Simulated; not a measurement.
# C₄H₇NO: a spread of methods and bases, part 2 of 2

Gaussian basis; the settings change from run to run. Earlier steps stand in the parts before.

**7. revPBE0/def2-TZVP**

This run has high accuracy, the search for lower states set to off.

Input file in.yaml:

```yaml
crystal:
  periodic: [false, false, false]
  atoms:
    - {symbol: C, position_ang: [-0.098609, -2.026722, 0.351454]}
    - {symbol: O, position_ang: [-0.530060, -0.760280, -0.069968]}
    - {symbol: C, position_ang: [0.524909, 0.136391, -0.244470]}
    - {symbol: C, position_ang: [-0.056828, 1.495405, -0.592537]}
    - {symbol: C, position_ang: [-0.804513, 2.080937, 0.508969]}
    - {symbol: N, position_ang: [-1.375918, 2.551052, 1.388099]}
    - {symbol: H, position_ang: [-0.983990, -2.651449, 0.463597]}
    - {symbol: H, position_ang: [0.423798, -1.970683, 1.315611]}
    - {symbol: H, position_ang: [0.573859, -2.488222, -0.384760]}
    - {symbol: H, position_ang: [1.134918, 0.208355, 0.667744]}
    - {symbol: H, position_ang: [1.184569, -0.187769, -1.063728]}
    - {symbol: H, position_ang: [0.748169, 2.181762, -0.868794]}
    - {symbol: H, position_ang: [-0.719806, 1.396522, -1.456218]}
basis:
  gaussian: {orbitals: def2-TZVP}
hamiltonian: {xc: {name: revPBE0}}
accuracy: high
scf: {lower_state_search: off}
```

Command:

```console
$ dft run in.yaml --threads 4 --pin off --events-out ev --progress --plain --max-ram 10444MiB
```

What it wrote, cut to the lines that bear on the results:

```text
Functional definition: revPBE0
  name "revPBE0"
  cite "Zhang & Yang, Phys. Rev. Lett. 80, 890 (1998) doi:10.1103/PhysRevLett.80.890"
  cite "Adamo & Barone, J. Chem. Phys. 110, 6158 (1999) doi:10.1063/1.478522"
  cite "Perdew, Burke & Ernzerhof, Phys. Rev. Lett. 77, 3865 (1996) doi:10.1103/PhysRevLett.77.3865"
[...]
4191 factors; integrals over basis functions are off by at most 3.1e-8 eV
[...]
mean field -7797.60895178 eV, -286.5568435688 hartree, gradient 3.7e-8 eV, S^2 0.000000; 0 other end points of the search recorded, 0 dependent functions left out
reference -7797.60895565 eV, -286.5568437110 hartree; 23, 23 occupied and 205, 205 virtual orbitals, 4191 factors
Total energy: -7797.60895565 eV, -286.5568437110 hartree
Checks for a lower state left out: stability, starts, cluster_reference, orbital_swaps, neighbouring_geometries, increment
```

Wall time 5.5 s (4 threads of Intel Xeon 6975P-C, shared host); peak memory 1.4 GiB.

**8. B3LYP/aug-pcseg-2**

This run has a point charge of 1.00 e beside it, D4 dispersion, relativity set to scalar.

Changes to in.yaml since step 7:

```diff
@@ -17,5 +17,3 @@
 basis:
-  gaussian: {orbitals: def2-TZVP}
-hamiltonian: {xc: {name: revPBE0}}
-accuracy: high
-scf: {lower_state_search: off}
+  gaussian: {orbitals: aug-pcseg-2, point_charges: [{charge: 1.00, position_ang: [5.484, -0.511, 0.864]}]}
+hamiltonian: {xc: {name: B3LYP}, dispersion: d4, pseudopotentials: {relativity: scalar}}
```

Launched as before.

What it wrote, cut to the lines that bear on the results:

```text
Functional definition: B3LYP
  name "B3LYP"
  cite "Stephens, Devlin, Chabalowski & Frisch, J. Phys. Chem. 98, 11623 (1994) doi:10.1021/j100096a001"
  cite "Becke, Phys. Rev. A 38, 3098 (1988) doi:10.1103/PhysRevA.38.3098"
  cite "Lee, Yang & Parr, Phys. Rev. B 37, 785 (1988) doi:10.1103/PhysRevB.37.785"
  cite "Vosko, Wilk & Nusair, Can. J. Phys. 58, 1200 (1980) doi:10.1139/p80-159"
[...]
1618 factors; their error is unknown
[...]
mean field -7805.13028254 eV, -286.8332473761 hartree, gradient 5.8e-5 eV, S^2 0.000000; 0 other end points of the search recorded, 0 dependent functions left out
reference -7805.13063048 eV, -286.8332601625 hartree; 23, 23 occupied and 414, 414 virtual orbitals, 1618 factors
Total energy: -7805.49129838 eV, -286.8465144635 hartree
Relativity: scalar
```

Wall time 4.5 s (4 threads of Intel Xeon 6975P-C, shared host); peak memory 1.2 GiB.

**9. SVWN5/cc-pVDZ**

Set apart from the defaults: density fitting with cc-pVTZ-jkfit, a point charge of 1.00 e beside it, the search for lower states set to full.

Changes to in.yaml since step 8:

```diff
@@ -17,3 +17,5 @@
 basis:
-  gaussian: {orbitals: aug-pcseg-2, point_charges: [{charge: 1.00, position_ang: [5.484, -0.511, 0.864]}]}
-hamiltonian: {xc: {name: B3LYP}, dispersion: d4, pseudopotentials: {relativity: scalar}}
+  gaussian: {orbitals: cc-pVDZ, fitting: {mean_field: cc-pVTZ-jkfit}, point_charges: [{charge: 1.00, position_ang: [5.604, 0.925, -0.850]}]}
+hamiltonian: {xc: {name: SVWN5}}
+scf: {lower_state_search: full}
+output: {forces: true}
```

The command is unchanged.

What it wrote, cut to the lines that bear on the results:

```text
Functional definition: SVWN5
  name "SVWN5"
  cite "Dirac, Proc. Camb. Phil. Soc. 26, 376 (1930) doi:10.1017/S0305004100016108"
  cite "Slater, Phys. Rev. 81, 385 (1951) doi:10.1103/PhysRev.81.385"
  cite "Vosko, Wilk & Nusair, Can. J. Phys. 58, 1200 (1980) doi:10.1139/p80-159"
[...]
684 factors; integrals over basis functions are off by at most 9.9e-2 eV
[...]
mean field -7731.53053334 eV, -284.1285064808 hartree, gradient 2.7e-5 eV, S^2 0.000000; 0 other end points of the search recorded, 0 dependent functions left out
[...]
reference -7731.53056399 eV, -284.1285076069 hartree; 23, 23 occupied and 96, 96 virtual orbitals, 684 factors
Total energy: -7731.53056399 eV, -284.1285076069 hartree
Atom 0 at    -0.098609    -2.026722     0.351454 Å, force    -0.212130     0.836962    -0.259440 eV/Å
[...]
Atom 3 at    -0.056828     1.495405    -0.592537 Å, force    -0.146216    -0.341141     0.855251 eV/Å
Atom 4 at    -0.804513     2.080937     0.508969 Å, force     1.248186    -1.064383    -1.884979 eV/Å
Atom 5 at    -1.375918     2.551052     1.388099 Å, force    -1.148706     0.954883     1.804729 eV/Å
Atom 6 at    -0.983990    -2.651449     0.463597 Å, force    -0.508711    -0.372374     0.066263 eV/Å
Atom 7 at     0.423798    -1.970683     1.315611 Å, force     0.328059     0.011912     0.617905 eV/Å
Atom 8 at     0.573859    -2.488222    -0.384760 Å, force     0.424050    -0.322666    -0.464006 eV/Å
Atom 9 at     1.134918     0.208355     0.667744 Å, force     0.415807     0.049983     0.662612 eV/Å
Atom 10 at     1.184569    -0.187769    -1.063728 Å, force     0.489523    -0.256298    -0.604420 eV/Å
Atom 11 at     0.748169     2.181762    -0.868794 Å, force     0.446732     0.429057    -0.206961 eV/Å
Atom 12 at    -0.719806     1.396522    -1.456218 Å, force    -0.377609    -0.105296    -0.530994 eV/Å
Dipole moment:     0.396953    -0.473746    -0.454281 e Å
```

Run time: 0.35 s. Hardware: 4 threads of Intel Xeon 6975P-C, shared host.

Largest force 2.499 eV/Å, dipole 3.68 D.

**10. LC-wPBE/def2-TZVP**

Options: atoms shaken by 0.15 Å, a point charge of 0.50 e beside it.

Input file in.yaml:

```yaml
crystal:
  periodic: [false, false, false]
  atoms:
    - {symbol: C, position_ang: [-0.217011, -2.170915, 0.344018]}
    - {symbol: O, position_ang: [-0.453468, -0.601087, -0.150004]}
    - {symbol: C, position_ang: [0.465523, -0.119064, -0.132732]}
    - {symbol: C, position_ang: [0.075253, 1.396106, -0.622921]}
    - {symbol: C, position_ang: [-0.822298, 1.975444, 0.346511]}
    - {symbol: N, position_ang: [-1.491216, 2.652125, 1.752729]}
    - {symbol: H, position_ang: [-0.827653, -2.663137, 0.605250]}
    - {symbol: H, position_ang: [0.414489, -1.979778, 1.540134]}
    - {symbol: H, position_ang: [0.218022, -2.335844, -0.369355]}
    - {symbol: H, position_ang: [0.903353, 0.145004, 0.702803]}
    - {symbol: H, position_ang: [0.811509, -0.190388, -1.066908]}
    - {symbol: H, position_ang: [0.637929, 2.517652, -0.993008]}
    - {symbol: H, position_ang: [-0.774522, 1.455193, -1.325669]}
basis:
  gaussian: {orbitals: def2-TZVP, point_charges: [{charge: 0.50, position_ang: [4.013, -0.376, 0.035]}]}
hamiltonian: {xc: {name: LC-wPBE}}
output: {forces: true}
```

Same command.

What it wrote, cut to the lines that bear on the results:

```text
Functional definition: LC-wPBE
  name "LC-wPBE"
  cite "Vydrov & Scuseria, J. Chem. Phys. 125, 234109 (2006) doi:10.1063/1.2409292"
  cite "Heyd & Scuseria, J. Chem. Phys. 120, 7274 (2004) doi:10.1063/1.1668634"
  cite "Ernzerhof & Perdew, J. Chem. Phys. 109, 3313 (1998) doi:10.1063/1.476928"
  cite "Perdew, Burke & Ernzerhof, Phys. Rev. Lett. 77, 3865 (1996) doi:10.1103/PhysRevLett.77.3865"
  parent pbe
[...]
1334 factors; their error is unknown
430 factors; integrals over basis functions are off by at most 3.5e-5 eV
[...]
mean field -7775.03439697 eV, -285.7272439810 hartree, gradient 3.4e-5 eV, S^2 0.000000; 0 other end points of the search recorded, 0 dependent functions left out
[...]
reference -7775.03439698 eV, -285.7272439813 hartree; 23, 23 occupied and 205, 205 virtual orbitals, 1334 factors
Total energy: -7775.03439698 eV, -285.7272439813 hartree
[...]
Atom 3 at     0.075253     1.396106    -0.622921 Å, force    -1.447867     6.410683    -0.016338 eV/Å
Atom 4 at    -0.822298     1.975444     0.346511 Å, force    -4.801961     6.046836    12.956010 eV/Å
Atom 5 at    -1.491216     2.652125     1.752729 Å, force     5.507189    -5.776884   -11.874506 eV/Å
Atom 6 at    -0.827653    -2.663137     0.605250 Å, force   -16.138104   -11.069853     5.367051 eV/Å
Atom 7 at     0.414489    -1.979778     1.540134 Å, force    -1.430124    -0.628392    -4.348679 eV/Å
Atom 8 at     0.218022    -2.335844    -0.369355 Å, force     9.209024    -4.415340   -13.234822 eV/Å
Atom 9 at     0.903353     0.145004     0.702803 Å, force     3.995475     0.704832     4.731806 eV/Å
Atom 10 at     0.811509    -0.190388    -1.066908 Å, force     5.955843    -1.245802    -3.936417 eV/Å
Atom 11 at     0.637929     2.517652    -0.993008 Å, force    -0.598632    -3.822451     1.144690 eV/Å
Atom 12 at    -0.774522     1.455193    -1.325669 Å, force     0.589859    -1.302721    -1.247296 eV/Å
Dipole moment:     0.418452    -1.114199    -0.576099 e Å
```

Run time: 1.8 s. Hardware: 4 threads of Intel Xeon 6975P-C, shared host.

Largest force 42.253 eV/Å, dipole 6.35 D.

**11. The runs in one table**

```csv
level,charge,multiplicity,geometry,functions,energy (eV),time
PBE0-DH/def2-mTZVPP,0,1,relaxed,159,-7791.336,1.1 s
B2PLYP/def2-SVPD,1,2,relaxed,179,-7774.732,5 s
SVWN5/x2c-TZVPPall,0,1,relaxed,284,-7738.739,1.3 s
PBE-QIDH/pcseg-2,0,1,relaxed,278,-7790.582,9 s
B3LYP5/def2-mTZVP,0,1,shaken,140,-7781.130,0.95 s
revPBE0/def2-TZVP,0,1,relaxed,228,-7797.609,5.5 s
B3LYP/aug-pcseg-2,0,1,"relaxed, point charge",437,-7805.491,4.5 s
SVWN5/cc-pVDZ,0,1,"relaxed, point charge",119,-7731.531,0.35 s
LC-wPBE/def2-TZVP,0,1,"shaken, point charge",228,-7775.034,1.8 s
```

**12. Results**

What follows sums up all 2 parts.

| quantity | value |
| --- | --- |
| runs | 9 |
| quickest | SVWN5/cc-pVDZ, 0.35 s |
| slowest | PBE-QIDH/pcseg-2, 9 s |
| spread of total energies, same state and geometry | 58.9 eV |
| dipole, same state and geometry | 4.71 to 4.79 D |

Run time spans a factor of 26, from SVWN5/cc-pVDZ to PBE-QIDH/pcseg-2. The jobs differ in tasks and options as well as level. Total energies at one charge and spin differ by 59 eV between levels, so only differences within one level mean anything. At the PBE0-D4/def2-TZVP geometry and in the same state, runs without warnings or point charges leave forces up to 1.17 eV/Å (SVWN5/x2c-TZVPPall), against 38.6 eV/Å where the atoms were moved.
